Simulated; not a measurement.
# CH₅FSi: one molecule under many settings, part 2 of 2

Gaussian basis; the settings change from run to run. Earlier steps stand in the parts before.

## Step 7: PBE0/6-31G


File in.yaml:

```yaml
crystal:
  periodic: [false, false, false]
  atoms:
    - {symbol: C, position_ang: [-0.410206, 1.146305, -0.488054]}
    - {symbol: Si, position_ang: [0.486924, -0.654686, 0.386370]}
    - {symbol: F, position_ang: [1.980482, -0.687759, -0.225114]}
    - {symbol: H, position_ang: [-0.651065, 0.525353, -1.745489]}
    - {symbol: H, position_ang: [-1.622499, 0.845851, 0.286209]}
    - {symbol: H, position_ang: [-0.150282, 1.664524, -0.194843]}
    - {symbol: H, position_ang: [0.685266, -0.655216, 1.663170]}
    - {symbol: H, position_ang: [-0.240064, -1.956401, 0.062370]}
basis:
  gaussian: {orbitals: 6-31G, fitting: {mean_field: cc-pVTZ-jkfit}}
hamiltonian: {xc: {name: PBE0}, dispersion: d4}
output: {forces: true}
```

On the command line:

```
dft run in.yaml --threads 2 --pin off --events-out ev --progress --plain --max-ram 20480MiB --backend cpu
```

Standard output:

```text
Functional definition: PBE0
  name "PBE0"
  cite "Adamo & Barone, J. Chem. Phys. 110, 6158 (1999) doi:10.1063/1.478522"
  cite "Perdew, Burke & Ernzerhof, Phys. Rev. Lett. 77, 3865 (1996) doi:10.1103/PhysRevLett.77.3865"
  parent pbe
  parameter a = 0.25
  parameter kappa = 0.804
  parameter beta = 0.06672455060314922
  exchange = (1 - a)*pbe_x(kappa = kappa, mu = beta*pi^2/3) + a*exact_x
  correlation = pbe_c(beta = beta)
429 factors; integrals over basis functions are off by at most 5.5e-3 eV
mean field evaluation 1: about -11683.4843 eV, gradient 5.5e1 eV
mean field evaluation 2: about -11673.6556 eV, gradient 7.5e1 eV
mean field evaluation 4: about -11691.1282 eV, gradient 7.5e-1 eV
mean field evaluation 8: about -11691.1305 eV, gradient 9.9e-3 eV
mean field -11691.13046973 eV, -429.6411202296 hartree, gradient 3.9e-5 eV, S^2 0.000000; 0 other end points of the search recorded, 0 dependent functions left out
the calculation of the forces begins
reference -11691.13049359 eV, -429.6411211064 hartree; 17, 17 occupied and 24, 24 virtual orbitals, 429 factors
Total energy: -11691.23721655 eV, -429.6450431032 hartree
Atom 0 at    -0.410206     1.146305    -0.488054 Å, force   -31.398485   -62.438333   -29.017980 eV/Å
Atom 1 at     0.486924    -0.654686     0.386370 Å, force    -3.896132     2.031758    -5.462501 eV/Å
Atom 2 at     1.980482    -0.687759    -0.225114 Å, force     2.998940    -0.352095    -1.420899 eV/Å
Atom 3 at    -0.651065     0.525353    -1.745489 Å, force     0.928410     3.352659     4.184341 eV/Å
Atom 4 at    -1.622499     0.845851     0.286209 Å, force     3.316788     1.246229    -2.735290 eV/Å
Atom 5 at    -0.150282     1.664524    -0.194843 Å, force    27.588448    55.375202    28.748901 eV/Å
Atom 6 at     0.685266    -0.655216     1.663170 Å, force     0.512990     0.307888     5.936804 eV/Å
Atom 7 at    -0.240064    -1.956401     0.062370 Å, force    -0.050960     0.476692    -0.233375 eV/Å
Dipole moment:    -0.421173    -0.013941     0.166450 e Å
```

It took 0.61 s on 2 threads of AMD EPYC 7R13, shared host.

Largest force 75.673 eV/Å, dipole 2.18 D.

## Step 8: B3LYP5/def2-mTZVP

File in.yaml:

```yaml
crystal:
  periodic: [false, false, false]
  atoms:
    - {symbol: C, position_ang: [-0.521368, 0.700322, -0.437023]}
    - {symbol: Si, position_ang: [0.448405, -0.641987, 0.395191]}
    - {symbol: F, position_ang: [1.946493, -0.649558, -0.178754]}
    - {symbol: H, position_ang: [-0.562374, 0.542531, -1.517142]}
    - {symbol: H, position_ang: [-1.546705, 0.713199, -0.056522]}
    - {symbol: H, position_ang: [-0.077171, 1.680254, -0.248375]}
    - {symbol: H, position_ang: [0.538719, -0.420776, 1.860681]}
    - {symbol: H, position_ang: [-0.133701, -1.981185, 0.126044]}
basis:
  gaussian: {orbitals: def2-mTZVP}
hamiltonian: {xc: {name: B3LYP5}}
output: {forces: true}
```

Launched as before.

Standard output:

```text
Functional definition: B3LYP5
  name "B3LYP5"
  cite "Stephens, Devlin, Chabalowski & Frisch, J. Phys. Chem. 98, 11623 (1994) doi:10.1021/j100096a001"
  cite "Becke, Phys. Rev. A 38, 3098 (1988) doi:10.1103/PhysRevA.38.3098"
  cite "Lee, Yang & Parr, Phys. Rev. B 37, 785 (1988) doi:10.1103/PhysRevB.37.785"
  cite "Vosko, Wilk & Nusair, Can. J. Phys. 58, 1200 (1980) doi:10.1139/p80-159"
  parameter a0 = 0.2
  parameter ax = 0.72
  parameter ac = 0.81
  exchange = (1 - a0 - ax)*slater_x + ax*b88_x + a0*exact_x
  correlation = (1 - ac)*vwn5_c + ac*lyp_c
685 factors; integrals over basis functions are off by at most 1.2e-3 eV
mean field evaluation 1: about -11706.6187 eV, gradient 6.0e1 eV
mean field evaluation 2: about -11701.8211 eV, gradient 7.6e1 eV
mean field evaluation 4: about -11713.5831 eV, gradient 4.4e0 eV
mean field evaluation 8: about -11713.6675 eV, gradient 6.2e-2 eV
mean field evaluation 16: about -11713.6675 eV, gradient 6.2e-6 eV
mean field -11713.66748918 eV, -430.4693404185 hartree, gradient 6.2e-6 eV, S^2 0.000000; 0 other end points of the search recorded, 0 dependent functions left out
the calculation of the forces begins
reference -11713.66772476 eV, -430.4693490757 hartree; 17, 17 occupied and 58, 58 virtual orbitals, 685 factors
Total energy: -11713.66772476 eV, -430.4693490757 hartree
Atom 0 at    -0.521368     0.700322    -0.437023 Å, force    -0.081753     0.086369    -0.046025 eV/Å
Atom 1 at     0.448405    -0.641987     0.395191 Å, force    -0.359780    -0.237868     0.352338 eV/Å
Atom 2 at     1.946493    -0.649558    -0.178754 Å, force     0.529428    -0.009464    -0.196051 eV/Å
Atom 3 at    -0.562374     0.542531    -1.517142 Å, force    -0.030870     0.055493     0.008410 eV/Å
Atom 4 at    -1.546705     0.713199    -0.056522 Å, force    -0.010575     0.054319    -0.044232 eV/Å
Atom 5 at    -0.077171     1.680254    -0.248375 Å, force    -0.048438     0.013351    -0.039536 eV/Å
Atom 6 at     0.538719    -0.420776     1.860681 Å, force    -0.013129    -0.013172    -0.053430 eV/Å
Atom 7 at    -0.133701    -1.981185     0.126044 Å, force     0.015117     0.050971     0.018526 eV/Å
Dipole moment:    -0.356709     0.121901     0.028670 e Å
```

It took 1.7 s on 2 threads of AMD EPYC 7R13, shared host.

Largest force 0.565 eV/Å, dipole 1.82 D.

## Step 9: BLYP/cc-pVDZ

Set apart from the defaults: D4 dispersion.

Changes to in.yaml since step 8:

```diff
@@ -12,4 +12,3 @@
 basis:
-  gaussian: {orbitals: def2-mTZVP}
-hamiltonian: {xc: {name: B3LYP5}}
-output: {forces: true}
+  gaussian: {orbitals: cc-pVDZ}
+hamiltonian: {xc: {name: BLYP}, dispersion: d4}
```

Launched as before.

Standard output:

```text
Functional definition: BLYP
  name "BLYP"
  cite "Becke, Phys. Rev. A 38, 3098 (1988) doi:10.1103/PhysRevA.38.3098"
  cite "Lee, Yang & Parr, Phys. Rev. B 37, 785 (1988) doi:10.1103/PhysRevB.37.785"
  parameter beta = 0.0042
  parameter a = 0.04918
  parameter b = 0.132
  parameter c = 0.2533
  parameter d = 0.349
  exchange = b88_x(beta = beta)
  correlation = lyp_c(a = a, b = b, c = c, d = d)
844 factors; their error is unknown
mean field evaluation 1: about -11705.1099 eV, gradient 6.0e1 eV
mean field evaluation 2: about -11693.7018 eV, gradient 8.9e1 eV
mean field evaluation 4: about -11713.0592 eV, gradient 7.2e0 eV
mean field evaluation 8: about -11713.1608 eV, gradient 3.6e-2 eV
mean field evaluation 16: about -11713.1384 eV, gradient 1.9e-5 eV
mean field -11713.13839319 eV, -430.4498964994 hartree, gradient 1.9e-5 eV, S^2 0.000000; 0 other end points of the search recorded, 0 dependent functions left out
reference -11713.13868728 eV, -430.4499073069 hartree; 17, 17 occupied and 54, 54 virtual orbitals, 844 factors
Total energy: -11713.38651578 eV, -430.4590148362 hartree
```

Wall time 1 s (2 threads of AMD EPYC 7R13, shared host).

## Step 10: B2GP-PLYP/cc-pVDZ

Options: high accuracy, the search for lower states set to light.

Changes to in.yaml since step 9:

```diff
@@ -13,2 +13,5 @@
   gaussian: {orbitals: cc-pVDZ}
-hamiltonian: {xc: {name: BLYP}, dispersion: d4}
+hamiltonian: {xc: {name: B2GP-PLYP}}
+accuracy: high
+scf: {lower_state_search: light}
+output: {forces: true}
```

Launched as before.

Standard output:

```text
Functional definition: B2GP-PLYP
  name "B2GP-PLYP"
  cite "Karton, Tarnopolsky, Lamère, Schatz & Martin, J. Phys. Chem. A 112, 12868 (2008) doi:10.1021/jp801805p"
  cite "Becke, Phys. Rev. A 38, 3098 (1988) doi:10.1103/PhysRevA.38.3098"
  cite "Lee, Yang & Parr, Phys. Rev. B 37, 785 (1988) doi:10.1103/PhysRevB.37.785"
  parameter a = 0.65
  parameter c = 0.36
  exchange = (1 - a)*b88_x + a*exact_x
  correlation = (1 - c)*lyp_c + c*(mp2_os + mp2_ss)
1649 factors; integrals over basis functions are off by at most 3.8e-9 eV
mean field evaluation 1: about -11698.2783 eV, gradient 3.6e1 eV
mean field evaluation 2: about -11698.3199 eV, gradient 3.6e1 eV
mean field evaluation 4: about -11700.8555 eV, gradient 2.6e0 eV
mean field evaluation 8: about -11700.8715 eV, gradient 1.5e-2 eV
mean field evaluation 16: about -11700.8715 eV, gradient 3.7e-6 eV
mean field -11700.87149982 eV, -429.9990964828 hartree, gradient 3.9e-8 eV, S^2 0.000000; 0 other end points of the search recorded, 0 dependent functions left out
7 core orbitals not correlated: weight in the atoms' cores, before any rotation towards them, 1.000 or more for the frozen orbitals, at most 0.000 for the correlated occupied ones
reference -11700.87151725 eV, -429.9990971233 hartree; 10, 10 occupied and 54, 54 virtual orbitals, 1649 factors
second order -13.57629551 eV of doubles, -0.00000000 eV of singles
the calculation of the forces begins
Total energy: -11705.75898363 eV, -430.1787082000 hartree
Atom 0 at    -0.521368     0.700322    -0.437023 Å, force    -0.048014     0.038306    -0.016015 eV/Å
Atom 1 at     0.448405    -0.641987     0.395191 Å, force    -1.373736    -0.204286     0.715311 eV/Å
Atom 2 at     1.946493    -0.649558    -0.178754 Å, force     1.612052    -0.007259    -0.617753 eV/Å
Atom 3 at    -0.562374     0.542531    -1.517142 Å, force    -0.008997    -0.038541    -0.244954 eV/Å
Atom 4 at    -1.546705     0.713199    -0.056522 Å, force    -0.232092     0.006694     0.083237 eV/Å
Atom 5 at    -0.077171     1.680254    -0.248375 Å, force     0.102635     0.222230     0.044820 eV/Å
Atom 6 at     0.538719    -0.420776     1.860681 Å, force    -0.015872     0.015485     0.044127 eV/Å
Atom 7 at    -0.133701    -1.981185     0.126044 Å, force    -0.035976    -0.032629    -0.008772 eV/Å
Dipole moment:    -0.344397     0.131534     0.015248 e Å
```

It took 8.5 s on 2 threads of AMD EPYC 7R13, shared host.

Largest force 1.726 eV/Å, dipole 1.77 D.

## Step 11: The runs in one table

```
                level  charge  multiplicity  geometry  functions  energy (eV)    time
   CAM-B3LYP/def2-SVP       0             1   relaxed         71   -11708.073   1.5 s
          wB97/6-31G*      -1             2   relaxed         59   -11710.094   4.8 s
        r2SCAN0/6-31G       0             1   relaxed         41   -11708.882     1 s
         BLYP/cc-pVTZ       0             1   relaxed        164   -11732.905    10 s
CAM-B3LYP/aug-pcseg-2       1             2   relaxed        257   -11704.389    31 s
           PBE0/6-31G       0             1    shaken         41   -11691.237  0.61 s
    B3LYP5/def2-mTZVP       0             1   relaxed         75   -11713.668   1.7 s
         BLYP/cc-pVDZ       0             1   relaxed         71   -11713.387     1 s
    B2GP-PLYP/cc-pVDZ       0             1   relaxed         71   -11705.759   8.5 s
```

## Step 12: Summary of results

What follows sums up all 2 parts.

| quantity | value |
| --- | --- |
| runs | 9 |
| quickest | PBE0/6-31G, 0.61 s |
| slowest | CAM-B3LYP/aug-pcseg-2, 31 s |
| spread of total energies, same state and geometry | 27.1 eV |
| dipole, same state and geometry | 1.60 to 1.82 D |

In words: CAM-B3LYP/aug-pcseg-2 took 50 times as long as PBE0/6-31G. The jobs differ in tasks and options as well as level. The totals spread over 27 eV; they can't be compared across methods or bases. Some of these runs are scalar-relativistic and others not, which shifts the totals of all-electron atoms past neon by eV; core potentials, where a basis has them, take the core out of the total altogether. At the PBE0-D4/def2-TZVP geometry and in the same state, runs without warnings or point charges leave forces up to 1.73 eV/Å (B2GP-PLYP/cc-pVDZ), against 75.7 eV/Å where the atoms were moved. At that geometry and state the dipole changes by 13 % between the lowest and highest value.
